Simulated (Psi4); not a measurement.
# A workflow on CH3F (fluoromethane)

Aim: a geometry optimisation (CAM-B3LYP/def2-SVP), then the harmonic vibrations, then the energy (SCS-MP2/aug-cc-pVDZ), then the excited states (TD-CAM-B3LYP/def2-SVP) of CH3F (fluoromethane). 

Program for the calculation: Psi4 1.11.

**Measured values to compare with.**

From NIST CCCBDB, for the gas: dipole moment 1.85 D.

How close the calculation comes is told below.

## 1. Starting point

CH3F: 5 atoms, total charge 0, spin state singlet. As SMILES, `CF`. The coordinates come from a PBE0-D4/def2-TZVP relaxation. The run starts from this shape.

Bond lengths: C1–F2 1.376 Å, C1–H3 1.092 Å, C1–H4 1.092 Å, C1–H5 1.092 Å. Angles: F2–C1–H3 109.1°, F2–C1–H4 109.1°, F2–C1–H5 109.1°, H3–C1–H4 109.9°, H3–C1–H5 109.9°, H4–C1–H5 109.9°.

## 2. A geometry optimisation at CAM-B3LYP/def2-SVP (density fitting) (run 1)

job.in

```
memory 1.6 GB

molecule m {
  0 1
  C     -0.09580911     0.06217199     0.01473986
  F      2.06754935    -1.34265041    -0.31860782
  H     -1.73609139    -1.18466931    -0.10960412
  H     -0.19804330     1.50422200    -1.45886857
  H     -0.03741658     0.96092573     1.87215167
  units au
}

set globals {
  basis        def2-SVP
  geom_maxiter 60
}

e, wfn = opt('cam-b3lyp', return_wfn=True)
print_variables()
```

On the command line:

```bash
psi4 -n 1 job.in job.out
```

job.out:

```text
[...]
  Running in c1 symmetry.
[...]
  Nuclear repulsion =   37.451250130287569
[...]
  Multiplicity = 1
[...]
  Nalpha       = 9
  Nbeta        = 9
[...]
    Number of basis functions: 43
[...]
   @DF-RKS iter   1:  -139.52609772210005   -3.89408e-01   7.81536e-03 DIIS/ADIIS
[...]
   @DF-RKS iter   7:  -139.57971300069318   -1.42109e-13   1.30849e-09 DIIS
[...]
    Orbital Energies [Eh]
    ---------------------
    Doubly Occupied:
       1A    -24.731549     2A    -10.332140     3A     -1.245207
       4A     -0.764554     5A     -0.553511     6A     -0.549271
       7A     -0.549270     8A     -0.403478     9A     -0.403477
[...]
  @DF-RKS Final Energy:  -139.57971300069318
   => Energetics <=
    Nuclear Repulsion Energy =             37.4902992034583704
    One-Electron Energy =                -266.5789720701684473
    Two-Electron Energy =                 101.9274776972306285
    DFT Exchange-Correlation Energy =     -12.4185178312137303
    Empirical Dispersion Energy =           0.0000000000000000
    VV10 Nonlocal Energy =                  0.0000000000000000
    Total Energy =                       -139.5797130006931752
[...]
 Multipole Moments:
 ------------------------------------------------------------------------------------
     Multipole            Electronic (a.u.)      Nuclear  (a.u.)        Total (a.u.)
 ------------------------------------------------------------------------------------
 L = 1.  Multiply by 2.5417464519 to convert [e a0] to [Debye]
 Dipole X            :          2.5098389           -3.0856993           -0.5758605
 Dipole Y            :         -1.6298385            2.0037924            0.3739539
 Dipole Z            :         -0.3867692            0.4755097            0.0887405
 Magnitude           :                                                    0.6923378
[...]
  -Total Gradient:
     Atom            X                  Y                   Z
    ------   -----------------  -----------------  -----------------
       1       -0.000034007209     0.000023722103     0.000004205025
       2       -0.000065802419     0.000042301786     0.000008951700
       3       -0.000036999255    -0.000119405593    -0.000017748635
       4        0.000058903189     0.000045759488    -0.000100628633
       5        0.000069280235     0.000012735179     0.000104841315
[...]
```

Standard output:

```text
Optimizer: Optimization complete!
```

Wall time 15 s (1 thread of Intel Xeon Platinum 8488C (Sapphire Rapids), shared host); peak memory 0.38 GiB.

Step by step:

```tsv
step	energy from the first frame kept (eV)	largest force (eV/Å)
0	0.0000	0.7841
1	-0.0067	0.3206
2	-0.0079	0.1015
3	-0.0082	0.0065
```

After the run. Bond lengths: C1–F2 1.366 Å, C1–H3 1.102 Å, C1–H4 1.102 Å, C1–H5 1.102 Å. Angles: F2–C1–H3 109.9°, F2–C1–H4 109.9°, F2–C1–H5 109.9°, H3–C1–H4 109.0°, H3–C1–H5 109.0°, H4–C1–H5 109.0°.

## 3. The harmonic vibrations at CAM-B3LYP/def2-SVP (density fitting) (run 2)

job.in

```
memory 1600 MB

molecule {
  0 1
  C     -0.044526     0.028903     0.006856
  F      1.091729    -0.708961    -0.168242
  H     -0.930572    -0.624045    -0.056932
  H     -0.113416     0.804410    -0.773736
  H     -0.028127     0.515807     0.995865
  symmetry c1
}

set basis def2-SVP
set reference rks
set t 298.15
set rotational_symmetry_number 3

E, wfn = freq('cam-b3lyp', return_wfn=True)
```

On the command line:

```bash
psi4 job.in job.out -n 1
```

job.out:

```text
[...]
  Running in c1 symmetry.
[...]
  Nuclear repulsion =   37.490289687982077
[...]
  Multiplicity = 1
[...]
  Nalpha       = 9
  Nbeta        = 9
[...]
    Number of basis functions: 43
[...]
   @DF-RKS iter   1:  -139.52676143137154   -3.85523e-01   7.77213e-03 DIIS/ADIIS
[...]
   @DF-RKS iter   9:  -139.57971049178235   -2.75691e-12   6.76789e-09 DIIS
[...]
    Orbital Energies [Eh]
    ---------------------
    Doubly Occupied:
       1A    -24.731510     2A    -10.331857     3A     -1.245169
       4A     -0.764817     5A     -0.553569     6A     -0.549373
       7A     -0.549335     8A     -0.403559     9A     -0.403526
[...]
  @DF-RKS Final Energy:  -139.57971049178235
   => Energetics <=
    Nuclear Repulsion Energy =             37.5009026656082369
    One-Electron Energy =                -266.5991182803747961
    Two-Electron Energy =                 101.9378307262443570
    DFT Exchange-Correlation Energy =     -12.4193256032601571
    Empirical Dispersion Energy =           0.0000000000000000
    VV10 Nonlocal Energy =                  0.0000000000000000
    Total Energy =                       -139.5797104917823503
[...]
  -Total Gradient:
     Atom            X                  Y                   Z
    ------   -----------------  -----------------  -----------------
       1       -0.000001561475     0.000859838738     0.000275949532
       2       -0.000098685945     0.000038255213     0.000037809677
       3       -0.000037198808    -0.000136045580    -0.000008380679
       4        0.000090174398    -0.000431355108     0.000654228483
       5        0.000039869458    -0.000323844599    -0.000958585785
[...]
  ==> Harmonic Vibrational Analysis <==
[...]
  Freq [cm^-1]                1137.1346           1203.8521           1203.8799
[...]
  IR activ [km/mol]            101.8736             1.0366              1.0370
[...]
  Freq [cm^-1]                1474.4385           1474.4489           1502.0056
[...]
  IR activ [km/mol]             3.0479              3.0484              8.2303
[...]
  Freq [cm^-1]                3035.7636           3128.6441           3128.6544
[...]
  IR activ [km/mol]            27.9086             37.0243             37.0231
[...]
  Total E_0, Enthalpy at 0 [K]                                                         -139.54032611 [Eh]
[...]
  Total H, Enthalpy at  298.15 [K]                                                     -139.53647903 [Eh]
[...]
  Total G, Gibbs energy at  298.15 [K]                                                 -139.56173434 [Eh]
[...]
```

Wall time 78 s (1 thread of Intel Xeon Platinum 8488C (Sapphire Rapids), shared host); peak memory 0.36 GiB.

## 4. The energy at SCS-MP2/aug-cc-pVDZ (density fitting) (run 3)

ch3f.xyz

```xyz
5
CH3F
C     -0.044526     0.028903     0.006856
F      1.091729    -0.708961    -0.168242
H     -0.930572    -0.624045    -0.056932
H     -0.113416     0.804410    -0.773736
H     -0.028127     0.515807     0.995865
```

run.py

```python
import psi4

psi4.set_memory('1600 MB')
psi4.set_num_threads(1)
psi4.core.set_output_file('ch3f.out', False)

with open('ch3f.xyz') as f:
    atoms = ''.join(f.readlines()[2:])
mol = psi4.geometry('0 1\n' + atoms + 'symmetry c1')

options = {'basis': 'aug-cc-pVDZ', 'freeze_core': True}
psi4.set_options(options)

energy_value = psi4.energy("scs-mp2")
print('E =', round(energy_value, 9))
```

On the command line:

```bash
python run.py
```

ch3f.out:

```text
[...]
  Running in c1 symmetry.
[...]
  Nuclear repulsion =   37.490289687982077
[...]
  Multiplicity = 1
[...]
  Nalpha       = 9
  Nbeta        = 9
[...]
    Number of basis functions: 73
[...]
   @RHF iter   1:  -139.02041891257983   -5.96137e-01   3.50205e-03 DIIS/ADIIS
[...]
   @RHF iter  10:  -139.05693056871280   -3.01270e-12   3.84893e-09 DIIS
[...]
    Orbital Energies [Eh]
    ---------------------
    Doubly Occupied:
       1A    -26.295105     2A    -11.318343     3A     -1.602084
       4A     -0.953484     5A     -0.699519     6A     -0.699518
       7A     -0.683465     8A     -0.525359     9A     -0.525358
[...]
  @RHF Final Energy:  -139.05693056871280
   => Energetics <=
    Nuclear Repulsion Energy =             37.4902896879820773
    One-Electron Energy =                -266.4899718608889430
    Two-Electron Energy =                  89.9427516041940578
    Total Energy =                       -139.0569305687128008
[...]
 Multipole Moments:
 ------------------------------------------------------------------------------------
     Multipole            Electronic (a.u.)      Nuclear  (a.u.)        Total (a.u.)
 ------------------------------------------------------------------------------------
 L = 1.  Multiply by 2.5417464519 to convert [e a0] to [Debye]
 Dipole X            :          2.4444153           -3.0857001           -0.6412848
 Dipole Y            :         -1.5873546            2.0037937            0.4164391
 Dipole Z            :         -0.3766872            0.4755090            0.0988218
 Magnitude           :                                                    0.7709952
[...]
	SCS-MP2 Total Energy (a.u.)        :  -139.41206616863468
	SOS-MP2 Total Energy (a.u.)        :  -139.38292762622586
	SCSN-MP2 Total Energy (a.u.)       :  -139.21078207263128
[...]
	SOS-PI-MP2 Total Energy (a.u.)     :  -139.43726046914469
[...]
	MP2 Total Energy (a.u.)            :  -139.41601041053343
[...]
```

Standard output:

```text
E = -139.412066169
```

Run time: 3.9 s. Hardware: 1 thread of Intel Xeon Platinum 8488C (Sapphire Rapids), shared host; peak memory 0.31 GiB.

## 5. The excited states at TD-CAM-B3LYP/def2-SVP (density fitting, save jk yes) (run 4)

ch3f.sdf

```

     RDKit          3D

  5  4  0  0  0  0  0  0  0  0999 V2000
   -0.0445    0.0289    0.0069 C   0  0  0  0  0  0  0  0  0  0  0  0
    1.0917   -0.7090   -0.1682 F   0  0  0  0  0  0  0  0  0  0  0  0
   -0.9306   -0.6240   -0.0569 H   0  0  0  0  0  0  0  0  0  0  0  0
   -0.1134    0.8044   -0.7737 H   0  0  0  0  0  0  0  0  0  0  0  0
   -0.0281    0.5158    0.9959 H   0  0  0  0  0  0  0  0  0  0  0  0
  2  1  1  0
  3  1  1  0
  4  1  1  0
  5  1  1  0
M  END
$$$$
```

job.py

```python
import psi4
from rdkit import Chem

psi4.set_memory('1600 MB')
psi4.set_num_threads(1)
psi4.core.set_output_file('ch3f.out', False)

rd = Chem.SDMolSupplier('ch3f.sdf', removeHs=False, sanitize=False)[0]
xyz = rd.GetConformer().GetPositions()
atoms = '\n'.join(f'{a.GetSymbol()} {x:.4f} {y:.4f} {z:.4f}' for a, (x, y, z) in zip(rd.GetAtoms(), xyz))
molecule = psi4.geometry('0 1\n' + atoms + '')

options = {'basis': 'def2-SVP', 'save_jk': True}
psi4.set_options(options)

from psi4.driver.procrouting.response.scf_response import tdscf_excitations
e_tot, wfn = psi4.energy("cam-b3lyp", return_wfn=True)
states = tdscf_excitations(wfn, states=6, tda=False)
for k, s in enumerate(states, 1):
    print(f"root {k}: {s['EXCITATION ENERGY'] * 27.211386:.4f} eV  f = {s['OSCILLATOR STRENGTH (LEN)']:.4f}  {s['SYMMETRY']}")
print(f'total energy {e_tot:.8f} hartree = {e_tot * 27.211386:.5f} eV')
```

On the command line:

```bash
python job.py
```

ch3f.out:

```text
[...]
  Running in c1 symmetry.
[...]
  Nuclear repulsion =   37.490694234435672
[...]
  Multiplicity = 1
[...]
  Nalpha       = 9
  Nbeta        = 9
[...]
    Number of basis functions: 43
[...]
   @DF-RKS iter   1:  -139.52676060851820   -3.85486e-01   7.77217e-03 ADIIS/DIIS
[...]
   @DF-RKS iter   7:  -139.57971297495732   -1.41630e-08   2.81568e-07 DIIS
[...]
    Orbital Energies [Eh]
    ---------------------
    Doubly Occupied:
       1A    -24.731554     2A    -10.332138     3A     -1.245220
       4A     -0.764552     5A     -0.553521     6A     -0.549278
       7A     -0.549271     8A     -0.403480     9A     -0.403474
[...]
  @DF-RKS Final Energy:  -139.57971297495732
   => Energetics <=
    Nuclear Repulsion Energy =             37.4906942344356722
    One-Electron Energy =                -266.5796690778547600
    Two-Electron Energy =                 101.9277840094147649
    DFT Exchange-Correlation Energy =     -12.4185221409529731
    Empirical Dispersion Energy =           0.0000000000000000
    VV10 Nonlocal Energy =                  0.0000000000000000
    Total Energy =                       -139.5797129749573173
[...]
 Multipole Moments:
 ------------------------------------------------------------------------------------
     Multipole            Electronic (a.u.)      Nuclear  (a.u.)        Total (a.u.)
 ------------------------------------------------------------------------------------
 L = 1.  Multiply by 2.5417464519 to convert [e a0] to [Debye]
 Dipole X            :          2.5098397           -3.0856464           -0.5758068
 Dipole Y            :         -1.6299403            2.0038979            0.3739576
 Dipole Z            :         -0.3867504            0.4754874            0.0887370
 Magnitude           :                                                    0.6922947
[...]
**********                               WARNING                                **********
**********       The names of excited state variables changed between 1.5       **********
[...]
**********                               WARNING                                **********
**********  Length-gauge rotatory strengths are **NOT** gauge-origin invariant  **********
[...]
                                    Excitation Energy         Total Energy        Oscillator Strength             Rotatory Strength
[...]
Excited State    1 (1 A):   0.37563 au   121.30 nm f = 0.0819
[...]
Excited State    3 (1 A):   0.40318 au   113.01 nm f = 0.0284
[...]
Excited State    4 (1 A):   0.40319 au   113.01 nm f = 0.0284
[...]
Excited State    5 (1 A):   0.42950 au   106.09 nm f = 0.0000
[...]
Excited State    6 (1 A):   0.43633 au   104.42 nm f = 0.1286
[...]
```

On the terminal:

```text
root 1: 10.2215 eV  f = 0.0819  A
root 2: 10.2216 eV  f = 0.0819  A
root 3: 10.9711 eV  f = 0.0284  A
root 4: 10.9713 eV  f = 0.0284  A
root 5: 11.6872 eV  f = 0.0000  A
root 6: 11.8731 eV  f = 0.1286  A
total energy -139.57971297 hartree = -3798.15745 eV
```

It took 11 s on 1 thread of Intel Xeon Platinum 8488C (Sapphire Rapids), shared host; peak memory 0.38 GiB.

The roots found:

```tsv
excited state	energy (eV)	strength	label
1	10.221	0.0819	A 1
2	10.222	0.0819	A 1
3	10.971	0.0284	A 1
4	10.971	0.0284	A 1
5	11.687	0.0000	A 1
6	11.873	0.1286	A 1
```

## 6. Outcome

| quantity | value |
| --- | --- |
| run 1, CAM-B3LYP/def2-SVP: total energy at the end | -139.57971 Eh |
| run 1, CAM-B3LYP/def2-SVP: dipole moment | 1.76 D |
| run 1, CAM-B3LYP/def2-SVP: HOMO energy | -10.98 eV |
| run 1, CAM-B3LYP/def2-SVP: LUMO energy | 3.08 eV |
| run 1, CAM-B3LYP/def2-SVP: HOMO–LUMO gap | 14.06 eV |
| run 2, CAM-B3LYP/def2-SVP: lowest harmonic wavenumber | 1137 cm⁻¹ |
| run 2, CAM-B3LYP/def2-SVP: highest harmonic wavenumber | 3129 cm⁻¹ |
| run 2, CAM-B3LYP/def2-SVP: zero-point energy | 103.4 kJ/mol |
| run 2, CAM-B3LYP/def2-SVP: ideal-gas entropy at 298.15 K (symmetry number 3 as used) | 53.2 cal/(mol K) |
| run 3, SCS-MP2/aug-cc-pVDZ: total energy | -139.41207 Eh |
| run 3, SCS-MP2/aug-cc-pVDZ: HOMO energy (Hartree–Fock orbitals) | -14.30 eV |
| run 3, SCS-MP2/aug-cc-pVDZ: LUMO energy (Hartree–Fock orbitals) | 0.95 eV |
| run 3, SCS-MP2/aug-cc-pVDZ: HOMO–LUMO gap (Hartree–Fock orbitals) | 15.24 eV |
| run 3, SCS-MP2/aug-cc-pVDZ: correlation energy (2 core orbitals frozen) | -355.1 mEh |
| run 4, TD-CAM-B3LYP/def2-SVP: ground-state or mean-field energy | -139.57971 Eh |
| run 4, TD-CAM-B3LYP/def2-SVP: dipole moment (CAM-B3LYP Kohn–Sham density) | 1.76 D |
| run 4, TD-CAM-B3LYP/def2-SVP: HOMO energy (CAM-B3LYP Kohn–Sham orbitals) | -10.98 eV |
| run 4, TD-CAM-B3LYP/def2-SVP: LUMO energy (CAM-B3LYP Kohn–Sham orbitals) | 3.08 eV |
| run 4, TD-CAM-B3LYP/def2-SVP: HOMO–LUMO gap (CAM-B3LYP Kohn–Sham orbitals) | 14.06 eV |
| run 4, TD-CAM-B3LYP/def2-SVP: lowest excitation energy | 10.22 eV |

In words: The optimisation (run 1, CAM-B3LYP/def2-SVP) took 4 steps and changed the energy by -0.008 eV. All 9 modes (run 2, CAM-B3LYP/def2-SVP) are real, so the shape is a minimum at this level. At CAM-B3LYP/def2-SVP: Experiment gives 1.85 D for the dipole moment (NIST CCCBDB), so the computed value is 0.09 D (5 %) too low. The brightest of the 6 transitions from the ground state lies at 10.22 eV (121 nm, f = 0.164, degenerate roots summed). The basis has no diffuse functions, so Rydberg states are missing or pushed up, and the true lowest state may lie lower. Roots above 11.0 eV lie over the negative of the HOMO energy, where those of Rydberg kind are poorly described; valence roots are less touched.
